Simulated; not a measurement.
With r²SCAN (plane waves, PAW), RuS₂ in the cubic phase (Pa-3; Ru on 4a, S on 8c) relaxes to a = 5.633 Å. Ru has 6 nearest neighbours from 2.36 Å (octahedral); S has 4 nearest neighbours from 2.19 Å (tetrahedral). Against the elements it lies at -0.70 eV/atom, with no fitted shifts.

The Kohn–Sham gap is 0.89 eV (indirect). The valence maximum lies on the Γ–X line, 90 % of the way from Γ and the conduction minimum at Γ.

Measured, for comparison: ΔH_f (eV/atom) -0.71 [room temperature; 298 K; as given in Amanda Wang, Ryan Kingsbury, Matthew McDermott et al., Scientific Reports (2021), doi:10.1038/s41598-021-94550-5] against -0.70. The calculation is for a static lattice.

The r²SCAN relaxation kept the symmetry of its start. The run is not spin-polarised. The references are the lowest solids computed at this level, not always the standard phases. Spin–orbit coupling is left out wherever it is not named.

Potentials: the earlier of the program's two PAW sets. The files were generated under PBE; for other functionals the program regenerates the frozen cores, and for LDA and PBEsol the local potential too.
